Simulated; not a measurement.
# CHOSi (doublet): PBE, r2SCAN, PBE0, B3LYP, wB97M-V, B2PLYP, RPA-PBE over vertical spin and charge gaps, cc-pVTZ

How well do these functionals follow the top wave-function level for CHOSi (doublet) over vertical spin and charge gaps?

The runs use an electronic-structure code, Gaussian basis; cc-pVTZ, all electrons in the functionals, frozen cores in the correlation of double hybrids and RPA.

To be run: PBE, r2SCAN, PBE0, B3LYP, wB97M-V, B2PLYP, RPA-PBE, at charge 0, doublet; charge 0, quartet; charge 1, singlet; charge 1, triplet.

5 further runs of the same task are left out: 5 set aside as unsound or not needed.

## Step 1: What is computed

The geometry is a PBE0/def2-TZVP stationary point (not a proven minimum).

4 atoms, charge 0, spin multiplicity 2.

Atoms are counted from 1 here; the program's logs count them from 0.

Bond lengths: C1–Si2 1.734 Å, C1–H4 1.091 Å, Si2–O3 1.512 Å. Angles: Si2–C1–H4 122.7°, C1–Si2–O3 156.4°.

No dispersion term is added; wB97M-V holds VV10 nonlocal correlation. B3LYP takes the VWN-RPA correlation.

The geometry shown and the zero of energy belong to the point charge 0, doublet. The yardstick, UCCSD(T), and other wave-function levels (R restricted, U unrestricted, valence and pair active spaces) come from earlier runs.

## Step 2: PBE, charge 0, doublet

The input, in.yaml:

```yaml
crystal:
  periodic: [false, false, false]
  atoms:
    - {symbol: C, position_ang: [0.000000, -0.252496, 1.704393]}
    - {symbol: Si, position_ang: [0.000000, 0.153083, 0.018811]}
    - {symbol: O, position_ang: [0.000000, -0.110768, -1.469523]}
    - {symbol: H, position_ang: [0.000000, 0.501477, 2.492415]}
basis:
  gaussian: {orbitals: cc-pVTZ}
magnetization: {spin_polarized: true, initial_magnetization: 1}
hamiltonian: {xc: {name: PBE}}
output: {orbitals: {seedname: orbitals}}
```

The run is started by

```
dft run in.yaml --threads 2 --pin off --events-out ev --progress --plain --max-ram 24576MiB --backend cuda --devices 0, --max-vram 18GiB
```

Standard output, cut to the lines that bear on the results:

```text
Functional definition: PBE
  name "PBE"
  cite "Perdew, Burke & Ernzerhof, Phys. Rev. Lett. 77, 3865 (1996) doi:10.1103/PhysRevLett.77.3865"
  parent pbe
[...]
666 factors; their error is unknown
[...]
mean field -10968.15484309 eV, -403.0722560011 hartree, gradient 4.1e-5 eV, S^2 0.756741; 5 other end points of the search recorded, 0 dependent functions left out
reference -10968.15487118 eV, -403.0722570335 hartree; 15, 14 occupied and 93, 94 virtual orbitals, 666 factors
Total energy: -10968.15487118 eV, -403.0722570335 hartree
```

It took 7 s on 1 × H100 (card shared with other runs) with 2 threads of AMD EPYC 7R13, shared host; peak host memory 0.76 GiB.

From the report: ⟨S²⟩ of the determinant 0.757 (pure doublet: 0.75).

## Step 3: PBE, charge 0, quartet

Changes to in.yaml since step 2:

```diff
@@ -9,3 +9,3 @@
   gaussian: {orbitals: cc-pVTZ}
-magnetization: {spin_polarized: true, initial_magnetization: 1}
+magnetization: {spin_polarized: true, initial_magnetization: 3}
 hamiltonian: {xc: {name: PBE}}
```

Launched as before.

Standard output, cut to the lines that bear on the results:

```text
Functional definition: PBE
  name "PBE"
  cite "Perdew, Burke & Ernzerhof, Phys. Rev. Lett. 77, 3865 (1996) doi:10.1103/PhysRevLett.77.3865"
  parent pbe
[...]
666 factors; their error is unknown
[...]
mean field -10965.95757088 eV, -402.9915077369 hartree, gradient 5.8e-5 eV, S^2 3.757800; 1 other end points of the search recorded, 0 dependent functions left out
reference -10965.95759908 eV, -402.9915087731 hartree; 16, 13 occupied and 92, 95 virtual orbitals, 666 factors
Total energy: -10965.95759908 eV, -402.9915087731 hartree
```

It took 3.9 s on 1 × H100 (card shared with other runs) with 2 threads of AMD EPYC 7R13, shared host; peak host memory 0.76 GiB.

From the report: ⟨S²⟩ of the determinant 3.758 (pure quartet: 3.75).

From charge 0, doublet: +212.0 kJ/mol.

## Step 4: PBE, charge 1, singlet

Changes to in.yaml since step 3:

```diff
@@ -9,3 +9,4 @@
   gaussian: {orbitals: cc-pVTZ}
-magnetization: {spin_polarized: true, initial_magnetization: 3}
+total_charge: 1
+magnetization: {spin_polarized: true, initial_magnetization: 0}
 hamiltonian: {xc: {name: PBE}}
```

The run is started by

```
dft run in.yaml --threads 1 --pin off --events-out ev --progress --plain --max-ram 4096MiB --backend cpu
```

Standard output, cut to the lines that bear on the results:

```text
Functional definition: PBE
  name "PBE"
  cite "Perdew, Burke & Ernzerhof, Phys. Rev. Lett. 77, 3865 (1996) doi:10.1103/PhysRevLett.77.3865"
  parent pbe
[...]
666 factors; their error is unknown
[...]
mean field -10958.07849463 eV, -402.7019570251 hartree, gradient 1.3e-5 eV, S^2 0.888964; 12 other end points of the search recorded, 0 dependent functions left out
reference -10958.07852390 eV, -402.7019581008 hartree; 14, 14 occupied and 94, 94 virtual orbitals, 666 factors
Total energy: -10958.07852390 eV, -402.7019581008 hartree
```

Run time: 17 s. Hardware: 1 thread of AMD EPYC 7R13, shared host.

From the report: ⟨S²⟩ of the determinant 0.889 (pure singlet: 0.00). The determinant is far from a pure spin state, so its energy mixes those of several spin states (harmless only where they are near-degenerate, as at dissociation).

From charge 0, doublet: +972.2 kJ/mol.

## Step 5: PBE, charge 1, triplet

Changes to in.yaml since step 4:

```diff
@@ -10,3 +10,3 @@
 total_charge: 1
-magnetization: {spin_polarized: true, initial_magnetization: 0}
+magnetization: {spin_polarized: true, initial_magnetization: 2}
 hamiltonian: {xc: {name: PBE}}
```

The run is started by

```
dft run in.yaml --threads 2 --pin off --events-out ev --progress --plain --max-ram 24576MiB --backend cuda --devices 0, --max-vram 18GiB
```

Standard output, cut to the lines that bear on the results:

```text
Functional definition: PBE
  name "PBE"
  cite "Perdew, Burke & Ernzerhof, Phys. Rev. Lett. 77, 3865 (1996) doi:10.1103/PhysRevLett.77.3865"
  parent pbe
[...]
666 factors; their error is unknown
[...]
mean field -10958.35563534 eV, -402.7121417584 hartree, gradient 7.2e-5 eV, S^2 2.013454; 0 other end points of the search recorded, 0 dependent functions left out
reference -10958.35566488 eV, -402.7121428443 hartree; 15, 13 occupied and 93, 95 virtual orbitals, 666 factors
Total energy: -10958.35566488 eV, -402.7121428443 hartree
```

Wall time 3.7 s (1 × H100 (card shared with other runs) with 2 threads of AMD EPYC 7R13, shared host); peak host memory 0.77 GiB.

From the report: ⟨S²⟩ of the determinant 2.013 (pure triplet: 2.00).

From charge 0, doublet: +945.5 kJ/mol.

## Step 6: r2SCAN, charge 0, doublet

Changes to in.yaml since step 5:

```diff
@@ -9,5 +9,3 @@
   gaussian: {orbitals: cc-pVTZ}
-total_charge: 1
-magnetization: {spin_polarized: true, initial_magnetization: 2}
-hamiltonian: {xc: {name: PBE}}
-output: {orbitals: {seedname: orbitals}}
+magnetization: {spin_polarized: true, initial_magnetization: 1}
+hamiltonian: {xc: {name: r2SCAN}}
```

Same command.

Standard output, cut to the lines that bear on the results:

```text
Functional definition: r2SCAN
  name "r2SCAN"
  cite "Furness, Kaplan, Ning, Perdew & Sun, J. Phys. Chem. Lett. 11, 8208 (2020) doi:10.1021/acs.jpclett.0c02405"
  cite "Furness, Kaplan, Ning, Perdew & Sun, J. Phys. Chem. Lett. 11, 9248 (2020) doi:10.1021/acs.jpclett.0c03077"
  parent r2scan
[...]
666 factors; their error is unknown
[...]
mean field -10973.31513976 eV, -403.2618934061 hartree, gradient 2.3e-5 eV, S^2 0.761598; 6 other end points of the search recorded, 0 dependent functions left out
reference -10973.31514959 eV, -403.2618937671 hartree; 15, 14 occupied and 93, 94 virtual orbitals, 666 factors
Total energy: -10973.31514959 eV, -403.2618937671 hartree
```

Run time: 12 s. Hardware: 1 × H100 (card shared with other runs) with 2 threads of AMD EPYC 7R13, shared host; peak host memory 0.79 GiB.

From the report: ⟨S²⟩ of the determinant 0.762 (pure doublet: 0.75).

## Step 7: r2SCAN, charge 0, quartet

Changes to in.yaml since step 6:

```diff
@@ -9,3 +9,4 @@
   gaussian: {orbitals: cc-pVTZ}
-magnetization: {spin_polarized: true, initial_magnetization: 1}
+magnetization: {spin_polarized: true, initial_magnetization: 3}
 hamiltonian: {xc: {name: r2SCAN}}
+output: {forces: true}
```

The command is unchanged.

Standard output:

```text
Functional definition: r2SCAN
  name "r2SCAN"
  cite "Furness, Kaplan, Ning, Perdew & Sun, J. Phys. Chem. Lett. 11, 8208 (2020) doi:10.1021/acs.jpclett.0c02405"
  cite "Furness, Kaplan, Ning, Perdew & Sun, J. Phys. Chem. Lett. 11, 9248 (2020) doi:10.1021/acs.jpclett.0c03077"
  parent r2scan
  parameter k0 = 0.174
  parameter k1 = 0.065
  parameter a1 = 4.9479
  exchange = r2scan_x(k0 = k0, k1 = k1, a1 = a1)
  correlation = r2scan_c
666 factors; their error is unknown
mean field evaluation 1: about -10961.8643 eV, gradient 5.0e1 eV
mean field evaluation 2: about -10823.8369 eV, gradient 1.4e2 eV
mean field evaluation 4: about -10968.3957 eV, gradient 2.4e1 eV
mean field evaluation 8: about -10971.3528 eV, gradient 6.6e-2 eV
mean field evaluation 16: about -10971.3232 eV, gradient 1.5e-3 eV
mean field -10971.32324144 eV, -403.1886924931 hartree, gradient 7.6e-5 eV, S^2 3.765128; 0 other end points of the search recorded, 0 dependent functions left out
the calculation of the forces begins
reference -10971.32325160 eV, -403.1886928662 hartree; 16, 13 occupied and 92, 95 virtual orbitals, 666 factors
Total energy: -10971.32325160 eV, -403.1886928662 hartree
Atom 0 at     0.000000    -0.252496     1.704393 Å, force     0.000000    -0.997402     2.663548 eV/Å
Atom 1 at     0.000000     0.153083     0.018811 Å, force    -0.000000     3.187485    -1.474046 eV/Å
Atom 2 at     0.000000    -0.110768    -1.469523 Å, force     0.000000    -1.631051    -1.401753 eV/Å
Atom 3 at     0.000000     0.501477     2.492415 Å, force    -0.000000    -0.559032     0.212251 eV/Å
Dipole moment:    -0.000000    -0.018089     0.858099 e Å
```

Run time: 3.5 s. Hardware: 1 × H100 (card shared with other runs) with 2 threads of AMD EPYC 7R13, shared host; peak host memory 0.78 GiB.

From the report: ⟨S²⟩ of the determinant 3.765 (pure quartet: 3.75).

From charge 0, doublet: +192.2 kJ/mol.

## Step 8: r2SCAN, charge 1, singlet

Changes to in.yaml since step 7:

```diff
@@ -9,3 +9,4 @@
   gaussian: {orbitals: cc-pVTZ}
-magnetization: {spin_polarized: true, initial_magnetization: 3}
+total_charge: 1
+magnetization: {spin_polarized: true, initial_magnetization: 0}
 hamiltonian: {xc: {name: r2SCAN}}
```

The run is started by

```
dft run in.yaml --threads 1 --pin off --events-out ev --progress --plain --max-ram 4096MiB --backend cpu
```

Standard output:

```text
Functional definition: r2SCAN
  name "r2SCAN"
  cite "Furness, Kaplan, Ning, Perdew & Sun, J. Phys. Chem. Lett. 11, 8208 (2020) doi:10.1021/acs.jpclett.0c02405"
  cite "Furness, Kaplan, Ning, Perdew & Sun, J. Phys. Chem. Lett. 11, 9248 (2020) doi:10.1021/acs.jpclett.0c03077"
  parent r2scan
  parameter k0 = 0.174
  parameter k1 = 0.065
  parameter a1 = 4.9479
  exchange = r2scan_x(k0 = k0, k1 = k1, a1 = a1)
  correlation = r2scan_c
666 factors; their error is unknown
mean field evaluation 1: about -10940.5353 eV, gradient 7.7e1 eV
mean field evaluation 2: about -10720.6556 eV, gradient 1.5e2 eV
mean field evaluation 4: about -10950.5571 eV, gradient 4.6e1 eV
mean field evaluation 8: about -10962.5061 eV, gradient 1.9e0 eV
mean field evaluation 16: about -10962.4895 eV, gradient 1.4e-3 eV
mean field evaluation 32: about -10963.2773 eV, gradient 1.2e-5 eV
mean field evaluation 64: about -10962.4903 eV, gradient 3.8e-4 eV
mean field evaluation 96: about -10962.4896 eV, gradient 1.6e-1 eV
mean field evaluation 128: about -10962.1889 eV, gradient 1.0e1 eV
mean field -10963.27733317 eV, -402.8930108178 hartree, gradient 1.2e-5 eV, S^2 0.939693; 9 other end points of the search recorded, 0 dependent functions left out
the calculation of the forces begins
reference -10963.27734305 eV, -402.8930111809 hartree; 14, 14 occupied and 94, 94 virtual orbitals, 666 factors
Total energy: -10963.27734305 eV, -402.8930111809 hartree
Atom 0 at     0.000000    -0.252496     1.704393 Å, force    -0.000001     0.651915     1.418027 eV/Å
Atom 1 at     0.000000     0.153083     0.018811 Å, force     0.000000    -0.441834    -1.838064 eV/Å
Atom 2 at     0.000000    -0.110768    -1.469523 Å, force    -0.000000     0.234699    -0.127595 eV/Å
Atom 3 at     0.000000     0.501477     2.492415 Å, force     0.000000    -0.444780     0.547633 eV/Å
Dipole moment:     0.000000     0.306614     1.055811 e Å
```

Wall time 36 s (1 thread of AMD EPYC 7R13, shared host); peak memory 0.27 GiB.

From the report: ⟨S²⟩ of the determinant 0.940 (pure singlet: 0.00). The determinant is far from a pure spin state, so its energy mixes those of several spin states (harmless only where they are near-degenerate, as at dissociation).

From charge 0, doublet: +968.5 kJ/mol.

## Step 9: r2SCAN, charge 1, triplet

Changes to in.yaml since step 8:

```diff
@@ -10,3 +10,3 @@
 total_charge: 1
-magnetization: {spin_polarized: true, initial_magnetization: 0}
+magnetization: {spin_polarized: true, initial_magnetization: 2}
 hamiltonian: {xc: {name: r2SCAN}}
```

The run is started by

```
dft run in.yaml --threads 2 --pin off --events-out ev --progress --plain --max-ram 24576MiB --backend cuda --devices 0, --max-vram 18GiB
```

Standard output:

```text
Functional definition: r2SCAN
  name "r2SCAN"
  cite "Furness, Kaplan, Ning, Perdew & Sun, J. Phys. Chem. Lett. 11, 8208 (2020) doi:10.1021/acs.jpclett.0c02405"
  cite "Furness, Kaplan, Ning, Perdew & Sun, J. Phys. Chem. Lett. 11, 9248 (2020) doi:10.1021/acs.jpclett.0c03077"
  parent r2scan
  parameter k0 = 0.174
  parameter k1 = 0.065
  parameter a1 = 4.9479
  exchange = r2scan_x(k0 = k0, k1 = k1, a1 = a1)
  correlation = r2scan_c
666 factors; their error is unknown
mean field evaluation 1: about -10942.0273 eV, gradient 7.7e1 eV
mean field evaluation 2: about -10742.1961 eV, gradient 1.4e2 eV
mean field evaluation 4: about -10959.7843 eV, gradient 2.5e1 eV
mean field evaluation 8: about -10963.6128 eV, gradient 5.4e-1 eV
mean field evaluation 16: about -10963.5847 eV, gradient 8.0e-3 eV
mean field -10963.58473271 eV, -402.9043075425 hartree, gradient 8.3e-5 eV, S^2 2.030690; 0 other end points of the search recorded, 0 dependent functions left out
the calculation of the forces begins
reference -10963.58474276 eV, -402.9043079118 hartree; 15, 13 occupied and 93, 95 virtual orbitals, 666 factors
Total energy: -10963.58474276 eV, -402.9043079118 hartree
Atom 0 at     0.000000    -0.252496     1.704393 Å, force     0.000000     1.084646     1.050186 eV/Å
Atom 1 at     0.000000     0.153083     0.018811 Å, force     0.000000    -0.791929    -1.525161 eV/Å
Atom 2 at     0.000000    -0.110768    -1.469523 Å, force     0.000000     0.328151    -0.105411 eV/Å
Atom 3 at     0.000000     0.501477     2.492415 Å, force    -0.000000    -0.620868     0.580386 eV/Å
Dipole moment:    -0.000000     0.279518     1.051696 e Å
```

It took 5.5 s on 1 × H100 (card shared with other runs) with 2 threads of AMD EPYC 7R13, shared host; peak host memory 0.79 GiB.

From the report: ⟨S²⟩ of the determinant 2.031 (pure triplet: 2.00).

From charge 0, doublet: +938.8 kJ/mol.

## Step 10: PBE0, charge 0, doublet

Changes to in.yaml since step 9:

```diff
@@ -9,5 +9,4 @@
   gaussian: {orbitals: cc-pVTZ}
-total_charge: 1
-magnetization: {spin_polarized: true, initial_magnetization: 2}
-hamiltonian: {xc: {name: r2SCAN}}
-output: {forces: true}
+magnetization: {spin_polarized: true, initial_magnetization: 1}
+hamiltonian: {xc: {name: PBE0}}
+output: {orbitals: {seedname: orbitals}}
```

Launched as before.

Standard output, cut to the lines that bear on the results:

```text
Functional definition: PBE0
  name "PBE0"
  cite "Adamo & Barone, J. Chem. Phys. 110, 6158 (1999) doi:10.1063/1.478522"
  cite "Perdew, Burke & Ernzerhof, Phys. Rev. Lett. 77, 3865 (1996) doi:10.1103/PhysRevLett.77.3865"
  parent pbe
[...]
684 factors; their error is unknown
[...]
mean field -10968.55445977 eV, -403.0869416435 hartree, gradient 2.0e-5 eV, S^2 0.765550; 3 other end points of the search recorded, 0 dependent functions left out
reference -10968.55448100 eV, -403.0869424234 hartree; 15, 14 occupied and 93, 94 virtual orbitals, 684 factors
Total energy: -10968.55448100 eV, -403.0869424234 hartree
```

Run time: 10 s. Hardware: 1 × H100 (card shared with other runs) with 2 threads of AMD EPYC 7R13, shared host; peak host memory 0.78 GiB.

From the report: ⟨S²⟩ of the determinant 0.766 (pure doublet: 0.75).

## Step 11: PBE0, charge 0, quartet

Changes to in.yaml since step 10:

```diff
@@ -9,4 +9,4 @@
   gaussian: {orbitals: cc-pVTZ}
-magnetization: {spin_polarized: true, initial_magnetization: 1}
+magnetization: {spin_polarized: true, initial_magnetization: 3}
 hamiltonian: {xc: {name: PBE0}}
-output: {orbitals: {seedname: orbitals}}
+output: {forces: true, orbitals: {seedname: orbitals}}
```

Same command.

Standard output, cut to the lines that bear on the results:

```text
Functional definition: PBE0
  name "PBE0"
  cite "Adamo & Barone, J. Chem. Phys. 110, 6158 (1999) doi:10.1063/1.478522"
  cite "Perdew, Burke & Ernzerhof, Phys. Rev. Lett. 77, 3865 (1996) doi:10.1103/PhysRevLett.77.3865"
  parent pbe
[...]
684 factors; their error is unknown
[...]
mean field -10966.55501132 eV, -403.0134632679 hartree, gradient 2.2e-5 eV, S^2 3.761042; 0 other end points of the search recorded, 0 dependent functions left out
[...]
Total energy: -10966.55503291 eV, -403.0134640614 hartree
Atom 0 at     0.000000    -0.252496     1.704393 Å, force    -0.000000    -0.959331     2.634613 eV/Å
Atom 1 at     0.000000     0.153083     0.018811 Å, force     0.000000     3.099491    -1.897616 eV/Å
Atom 2 at     0.000000    -0.110768    -1.469523 Å, force    -0.000000    -1.558007    -0.958928 eV/Å
Atom 3 at     0.000000     0.501477     2.492415 Å, force    -0.000000    -0.582153     0.221931 eV/Å
Dipole moment:    -0.000000    -0.009627     0.895402 e Å
```

Run time: 3.7 s. Hardware: 1 × H100 (card shared with other runs) with 2 threads of AMD EPYC 7R13, shared host; peak host memory 0.79 GiB.

From the report: ⟨S²⟩ of the determinant 3.761 (pure quartet: 3.75).

From charge 0, doublet: +192.9 kJ/mol.

## Step 12: PBE0, charge 1, singlet

Changes to in.yaml since step 11:

```diff
@@ -9,3 +9,4 @@
   gaussian: {orbitals: cc-pVTZ}
-magnetization: {spin_polarized: true, initial_magnetization: 3}
+total_charge: 1
+magnetization: {spin_polarized: true, initial_magnetization: 0}
 hamiltonian: {xc: {name: PBE0}}
```

The run is started by

```
dft run in.yaml --threads 1 --pin off --events-out ev --progress --plain --max-ram 4096MiB --backend cpu
```

Standard output, cut to the lines that bear on the results:

```text
Functional definition: PBE0
  name "PBE0"
  cite "Adamo & Barone, J. Chem. Phys. 110, 6158 (1999) doi:10.1063/1.478522"
  cite "Perdew, Burke & Ernzerhof, Phys. Rev. Lett. 77, 3865 (1996) doi:10.1103/PhysRevLett.77.3865"
  parent pbe
[...]
684 factors; their error is unknown
[...]
mean field -10958.43251039 eV, -402.7149668644 hartree, gradient 3.7e-6 eV, S^2 0.919969; 5 other end points of the search recorded, 0 dependent functions left out
[...]
Total energy: -10958.43253238 eV, -402.7149676727 hartree
Atom 0 at     0.000000    -0.252496     1.704393 Å, force     0.000001     0.577820     1.466635 eV/Å
Atom 1 at     0.000000     0.153083     0.018811 Å, force    -0.000001    -0.533885    -2.454217 eV/Å
Atom 2 at     0.000000    -0.110768    -1.469523 Å, force     0.000000     0.349739     0.440331 eV/Å
Atom 3 at     0.000000     0.501477     2.492415 Å, force    -0.000001    -0.393674     0.547250 eV/Å
Dipole moment:    -0.000000     0.327300     1.103134 e Å
```

Run time: 11 s. Hardware: 1 thread of AMD EPYC 7R13, shared host; peak memory 0.27 GiB.

From the report: ⟨S²⟩ of the determinant 0.920 (pure singlet: 0.00). The determinant is far from a pure spin state, so its energy mixes those of several spin states (harmless only where they are near-degenerate, as at dissociation).

From charge 0, doublet: +976.6 kJ/mol.

## Step 13: PBE0, charge 1, triplet

Changes to in.yaml since step 12:

```diff
@@ -10,3 +10,3 @@
 total_charge: 1
-magnetization: {spin_polarized: true, initial_magnetization: 0}
+magnetization: {spin_polarized: true, initial_magnetization: 2}
 hamiltonian: {xc: {name: PBE0}}
```

The run is started by

```
dft run in.yaml --threads 2 --pin off --events-out ev --progress --plain --max-ram 24576MiB --backend cuda --devices 0, --max-vram 18GiB
```

Standard output, cut to the lines that bear on the results:

```text
Functional definition: PBE0
  name "PBE0"
  cite "Adamo & Barone, J. Chem. Phys. 110, 6158 (1999) doi:10.1063/1.478522"
  cite "Perdew, Burke & Ernzerhof, Phys. Rev. Lett. 77, 3865 (1996) doi:10.1103/PhysRevLett.77.3865"
  parent pbe
[...]
684 factors; their error is unknown
[...]
mean field -10958.78877249 eV, -402.7280592553 hartree, gradient 4.4e-5 eV, S^2 2.028430; 0 other end points of the search recorded, 0 dependent functions left out
[...]
Total energy: -10958.78879477 eV, -402.7280600739 hartree
Atom 0 at     0.000000    -0.252496     1.704393 Å, force    -0.000000     1.148660     0.977925 eV/Å
Atom 1 at     0.000000     0.153083     0.018811 Å, force     0.000000    -0.946629    -2.003337 eV/Å
Atom 2 at     0.000000    -0.110768    -1.469523 Å, force    -0.000000     0.434788     0.403113 eV/Å
Atom 3 at     0.000000     0.501477     2.492415 Å, force    -0.000000    -0.636819     0.622298 eV/Å
Dipole moment:    -0.000000     0.296057     1.090873 e Å
```

It took 6 s on 1 × H100 (card shared with other runs) with 2 threads of AMD EPYC 7R13, shared host; peak host memory 0.8 GiB.

From the report: ⟨S²⟩ of the determinant 2.028 (pure triplet: 2.00).

From charge 0, doublet: +942.2 kJ/mol.

(Continued in part 2 of 3.)
